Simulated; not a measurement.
**C₄H₅N: single points with varied inputs**

Aim: run C₄H₅N under a spread of inputs, and see what each costs and gives.

Computed with an electronic-structure code, Gaussian basis. Level: the settings change from run to run.

## Step 1: The geometry

An earlier PBE0-D4 in a triple-zeta def2 set relaxation fixed the geometry.

10 atoms, charge 0, spin multiplicity 1.

Atoms are counted from 1 here; the program's logs count them from 0.

Bond lengths: C1–C2 1.490 Å, C1–H6 1.095 Å, C1–H7 1.089 Å, C1–H8 1.095 Å, C2–C3 1.313 Å, C2–H9 1.092 Å, C3–C4 1.269 Å, C4–N5 1.233 Å, N5–H10 1.019 Å. Angles: C2–C1–H6 110.2°, C2–C1–H7 111.7°, C2–C1–H8 110.2°, H6–C1–H7 109.1°, H6–C1–H8 106.4°, H7–C1–H8 109.1°, C1–C2–C3 125.5°, C1–C2–H9 115.9°, C3–C2–H9 118.6°, C2–C3–C4 178.2°, C3–C4–N5 173.4°, C4–N5–H10 114.3°.

## Step 2: HSE06/STO-3G

Options: charge -1, multiplicity 2, restricted open-shell orbitals, D4 dispersion.

The input, in.yaml:

```yaml
crystal:
  periodic: [false, false, false]
  atoms:
    - {symbol: C, position_ang: [-1.316755, -1.070596, 0.283043]}
    - {symbol: C, position_ang: [-0.327901, -0.112128, 0.852107]}
    - {symbol: C, position_ang: [0.593889, 0.526906, 0.168784]}
    - {symbol: C, position_ang: [1.471454, 1.126520, -0.525310]}
    - {symbol: N, position_ang: [2.366093, 1.769925, -1.079452]}
    - {symbol: H, position_ang: [-2.336652, -0.727594, 0.486736]}
    - {symbol: H, position_ang: [-1.189087, -1.188836, -0.792050]}
    - {symbol: H, position_ang: [-1.216710, -2.048753, 0.765196]}
    - {symbol: H, position_ang: [-0.393310, 0.058116, 1.928549]}
    - {symbol: H, position_ang: [2.432179, 1.615338, -2.084702]}
basis:
  gaussian: {orbitals: STO-3G}
total_charge: -1
magnetization: {spin_polarized: false, initial_magnetization: 1}
hamiltonian: {xc: {name: HSE06}, dispersion: d4}
output: {forces: true}
```

On the command line:

```
$ dft run in.yaml --threads 2 --pin off --events-out ev --progress --plain --max-ram 4352MiB
```

Output (excerpt; [...] marks lines left out):

```text
Functional definition: HSE06
  name "HSE06"
  cite "Heyd, Scuseria & Ernzerhof, J. Chem. Phys. 118, 8207 (2003) doi:10.1063/1.1564060"
  cite "Krukau, Vydrov, Izmaylov & Scuseria, J. Chem. Phys. 125, 224106 (2006) doi:10.1063/1.2404663"
  cite "Heyd & Scuseria, J. Chem. Phys. 120, 7274 (2004) doi:10.1063/1.1668634"
  cite "Ernzerhof & Perdew, J. Chem. Phys. 109, 3313 (1998) doi:10.1063/1.476928"
  cite "Perdew, Burke & Ernzerhof, Phys. Rev. Lett. 77, 3865 (1996) doi:10.1103/PhysRevLett.77.3865"
  parent pbe
[...]
  # The whole range is PBE's own exchange, as in plane waves. The composition of these papers is wPBEh.
[...]
416 factors; integrals over basis functions are off by at most 3.8e-5 eV
70 factors; integrals over basis functions are off by at most 2.0e-7 eV
[...]
mean field -5634.49656376 eV, -207.0639295192 hartree, gradient 4.6e-5 eV, S^2 0.750000; 0 other end points of the search recorded, 0 dependent functions left out
[...]
reference -5634.49658602 eV, -207.0639303371 hartree; 19, 18 occupied and 11, 12 virtual orbitals, 416 factors
Total energy: -5634.64387338 eV, -207.0693430478 hartree
Atom 0 at    -1.316755    -1.070596     0.283043 Å, force    -0.174493    -0.036320     0.516260 eV/Å
Atom 1 at    -0.327901    -0.112128     0.852107 Å, force    -1.152415    -0.554805     2.031425 eV/Å
Atom 2 at     0.593889     0.526906     0.168784 Å, force     4.087077     2.785721    -3.263131 eV/Å
Atom 3 at     1.471454     1.126520    -0.525310 Å, force    -7.109700    -5.145200     4.250790 eV/Å
Atom 4 at     2.366093     1.769925    -1.079452 Å, force     5.720724     4.602822    -1.210965 eV/Å
Atom 5 at    -2.336652    -0.727594     0.486736 Å, force    -0.669709    -0.173334    -0.201112 eV/Å
Atom 6 at    -1.189087    -1.188836    -0.792050 Å, force    -0.035683    -0.097284    -0.315740 eV/Å
Atom 7 at    -1.216710    -2.048753     0.765196 Å, force    -0.248152    -0.668615    -0.096180 eV/Å
Atom 8 at    -0.393310     0.058116     1.928549 Å, force    -0.342998    -0.240352     0.241119 eV/Å
Atom 9 at     2.432179     1.615338    -2.084702 Å, force    -0.074650    -0.472632    -1.952466 eV/Å
Dipole moment:    -0.526231    -0.474623    -0.133410 e Å
```

Run time: 1.4 s. Hardware: 2 threads of Arm Neoverse V1, shared host.

Largest force 9.751 eV/Å.

## Step 3: CAM-B3LYP/def2-TZVPD

in.yaml, as its differences from that of step 2:

```diff
@@ -14,6 +14,4 @@
 basis:
-  gaussian: {orbitals: STO-3G}
-total_charge: -1
-magnetization: {spin_polarized: false, initial_magnetization: 1}
-hamiltonian: {xc: {name: HSE06}, dispersion: d4}
+  gaussian: {orbitals: def2-TZVPD}
+hamiltonian: {xc: {name: CAM-B3LYP}}
 output: {forces: true}
```

Launched as before.

Output (excerpt; [...] marks lines left out):

```text
Functional definition: CAM-B3LYP
  name "CAM-B3LYP"
  cite "Yanai, Tew & Handy, Chem. Phys. Lett. 393, 51 (2004) doi:10.1016/j.cplett.2004.06.011"
  cite "Iikura, Tsuneda, Yanai & Hirao, J. Chem. Phys. 115, 3540 (2001) doi:10.1063/1.1383587"
  cite "Becke, Phys. Rev. A 38, 3098 (1988) doi:10.1103/PhysRevA.38.3098"
  cite "Lee, Yang & Parr, Phys. Rev. B 37, 785 (1988) doi:10.1103/PhysRevB.37.785"
  cite "Vosko, Wilk & Nusair, Can. J. Phys. 58, 1200 (1980) doi:10.1139/p80-159"
[...]
  # Exact exchange under (alpha + beta erf(omega r))/r, Becke's under what is left of 1/r.
[...]
1130 factors; their error is unknown
477 factors; integrals over basis functions are off by at most 1.4e-5 eV
[...]
mean field -5715.97488731 eV, -210.0582026819 hartree, gradient 3.6e-5 eV, S^2 0.000000; 0 other end points of the search recorded, 0 dependent functions left out
[...]
Atom 0 at    -1.316755    -1.070596     0.283043 Å, force    -0.112208    -0.097495    -0.018253 eV/Å
Atom 1 at    -0.327901    -0.112128     0.852107 Å, force     0.231865     0.189826    -0.029884 eV/Å
Atom 2 at     0.593889     0.526906     0.168784 Å, force    -0.072587    -0.053975     0.032545 eV/Å
Atom 3 at     1.471454     1.126520    -0.525310 Å, force     0.062375     0.065523     0.063251 eV/Å
Atom 4 at     2.366093     1.769925    -1.079452 Å, force    -0.199983    -0.165239     0.020804 eV/Å
Atom 5 at    -2.336652    -0.727594     0.486736 Å, force     0.071171    -0.019206    -0.026512 eV/Å
Atom 6 at    -1.189087    -1.188836    -0.792050 Å, force    -0.013651     0.001173     0.061649 eV/Å
Atom 7 at    -1.216710    -2.048753     0.765196 Å, force     0.000690     0.064439    -0.044112 eV/Å
Atom 8 at    -0.393310     0.058116     1.928549 Å, force     0.014075    -0.008691    -0.098623 eV/Å
Atom 9 at     2.432179     1.615338    -2.084702 Å, force     0.018252     0.023645     0.039134 eV/Å
Dipole moment:    -0.424925    -0.374498    -0.066358 e Å
```

It took 8 s on 2 threads of Arm Neoverse V1, shared host; peak memory 0.65 GiB.

Largest force 0.301 eV/Å, dipole 2.74 D.

## Step 4: HF/aug-cc-pVTZ

This run has atoms shaken by 0.03 Å, high accuracy.

The input, in.yaml:

```yaml
crystal:
  periodic: [false, false, false]
  atoms:
    - {symbol: C, position_ang: [-1.302393, -1.074053, 0.261489]}
    - {symbol: C, position_ang: [-0.329943, -0.144474, 0.841925]}
    - {symbol: C, position_ang: [0.636570, 0.513859, 0.250055]}
    - {symbol: C, position_ang: [1.455991, 1.099224, -0.444553]}
    - {symbol: N, position_ang: [2.393873, 1.832554, -1.116675]}
    - {symbol: H, position_ang: [-2.364867, -0.771798, 0.469726]}
    - {symbol: H, position_ang: [-1.225046, -1.197746, -0.792040]}
    - {symbol: H, position_ang: [-1.195707, -2.028524, 0.761328]}
    - {symbol: H, position_ang: [-0.367440, 0.076768, 1.853262]}
    - {symbol: H, position_ang: [2.361521, 1.591267, -2.089547]}
basis:
  gaussian: {orbitals: aug-cc-pVTZ}
hamiltonian: {xc: {name: HF}}
accuracy: high
```

The command is unchanged.

Output:

```text
Functional definition: HF
  name "HF"
  cite "Fock, Z. Phys. 61, 126 (1930) doi:10.1007/BF01340294"
  parent pbe
  exchange = exact_x
  correlation = 0
5090 factors; integrals over basis functions are off by at most 3.7e-9 eV
mean field evaluation 1: about -5677.3384 eV, gradient 3.6e1 eV
mean field evaluation 2: about -5677.4646 eV, gradient 3.7e1 eV
mean field evaluation 4: about -5681.0567 eV, gradient 5.2e0 eV
mean field evaluation 8: about -5681.1549 eV, gradient 5.8e-1 eV
mean field evaluation 16: about -5681.1591 eV, gradient 1.8e-6 eV
mean field -5681.15906060 eV, -208.7787446492 hartree, gradient 2.7e-8 eV, S^2 0.000000; 0 other end points of the search recorded, 0 dependent functions left out
reference -5681.15906060 eV, -208.7787446492 hartree; 18, 18 occupied and 327, 327 virtual orbitals, 5090 factors
Total energy: -5681.15906060 eV, -208.7787446492 hartree
```

It took 52 s on 2 threads of Arm Neoverse V1, shared host; peak memory 3.6 GiB.

## Step 5: revPBE/def2-TZVPD

This run has atoms shaken by 0.15 Å, D3(BJ) dispersion.

The input, in.yaml:

```yaml
crystal:
  periodic: [false, false, false]
  atoms:
    - {symbol: C, position_ang: [-1.386437, -1.186349, 0.218293]}
    - {symbol: C, position_ang: [-0.220667, -0.320228, 0.940011]}
    - {symbol: C, position_ang: [0.520790, 0.431796, 0.078801]}
    - {symbol: C, position_ang: [1.289568, 1.091174, -0.503589]}
    - {symbol: N, position_ang: [2.259342, 1.587508, -1.104676]}
    - {symbol: H, position_ang: [-2.600247, -0.873150, 0.599687]}
    - {symbol: H, position_ang: [-0.978061, -1.324120, -0.772066]}
    - {symbol: H, position_ang: [-1.416228, -2.003523, 0.875688]}
    - {symbol: H, position_ang: [-0.632768, 0.023992, 2.134069]}
    - {symbol: H, position_ang: [2.627355, 1.740237, -2.038771]}
basis:
  gaussian: {orbitals: def2-TZVPD}
hamiltonian: {xc: {name: revPBE}, dispersion: d3bj}
output: {forces: true}
```

Launched as before.

Output (excerpt; [...] marks lines left out):

```text
Functional definition: revPBE
  name "revPBE"
  cite "Zhang & Yang, Phys. Rev. Lett. 80, 890 (1998) doi:10.1103/PhysRevLett.80.890"
  cite "Perdew, Burke & Ernzerhof, Phys. Rev. Lett. 77, 3865 (1996) doi:10.1103/PhysRevLett.77.3865"
[...]
1130 factors; their error is unknown
[...]
mean field -5714.77186069 eV, -210.0139922689 hartree, gradient 4.0e-5 eV, S^2 0.000000; 0 other end points of the search recorded, 0 dependent functions left out
[...]
reference -5714.77192249 eV, -210.0139945399 hartree; 18, 18 occupied and 212, 212 virtual orbitals, 1130 factors
Total energy: -5715.22769164 eV, -210.0307437474 hartree
Atom 0 at    -1.386437    -1.186349     0.218293 Å, force    -0.568363     2.427304     3.396876 eV/Å
Atom 1 at    -0.220667    -0.320228     0.940011 Å, force    -3.965103     2.158091     0.021422 eV/Å
Atom 2 at     0.520790     0.431796     0.078801 Å, force    -7.777627    -6.668084     7.811559 eV/Å
Atom 3 at     1.289568     1.091174    -0.503589 Å, force     8.394344     5.203845    -7.103073 eV/Å
Atom 4 at     2.259342     1.587508    -1.104676 Å, force     0.292382     1.230537     1.322479 eV/Å
Atom 5 at    -2.600247    -0.873150     0.599687 Å, force     3.186040     0.120159    -1.915082 eV/Å
Atom 6 at    -0.978061    -1.324120    -0.772066 Å, force    -1.032565    -0.355353    -0.708795 eV/Å
Atom 7 at    -1.416228    -2.003523     0.875688 Å, force     0.315490    -2.486630     0.330744 eV/Å
Atom 8 at    -0.632768     0.023992     2.134069 Å, force     1.982969    -1.018047    -3.004319 eV/Å
Atom 9 at     2.627355     1.740237    -2.038771 Å, force    -0.827567    -0.611823    -0.151810 eV/Å
Dipole moment:    -0.235551    -0.182045    -0.101392 e Å
```

Run time: 4.2 s. Hardware: 2 threads of Arm Neoverse V1, shared host.

Largest force 12.883 eV/Å, dipole 1.51 D.

(Continued in part 2 of 2.)
